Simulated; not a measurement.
We consider cubic ReO₃, described by PBE (PAW).

Run with plane-wave cutoff 520 eV, 14×14×14 k mesh, Fermi–Dirac smearing 0.05 eV, no spin polarisation, scalar-relativistic PAW data made under PBE.

Equation-of-state points:

```
V (Å³/atom)  E − E_lowest (meV/atom)  P (GPa)
-----------  -----------------------  -------
12.640                         40.99    17.25
12.909                         17.51    10.84
13.178                          4.21     5.11
13.447                          0.00    -0.01
13.716                          3.92    -4.58
13.985                         15.11    -8.67
14.254                         32.77   -12.31
```

### Question
Estimate the bulk modulus from the pressures at 13.178 and 13.716 Å³/atom, and compare it with a fit to all energies.

### Answer
B = −V dP/dV. Between V = 13.178 and 13.716 Å³/atom, dP/dV = (-4.58 − (5.11))/(13.716 − 13.178) = -18.0 GPa per Å³/atom; at the midpoint 13.447 Å³/atom this gives B ≈ 242 GPa. The third-order Birch–Murnaghan fit gives V0 = 13.447 Å³/atom, B0 = 242 GPa, B′ = 4.6, which lies within 1 % of that estimate.

Measured, for comparison: equilibrium volume per atom 13.18 Å³/atom (12 K, no zero-point or thermal correction; as tabulated in Božin et al. (2012), arXiv:1206.7116). Computed less measured: equilibrium volume per atom +2.0 %.

Spin–orbit coupling is not included.

Static lattice: no zero-point or thermal effects.
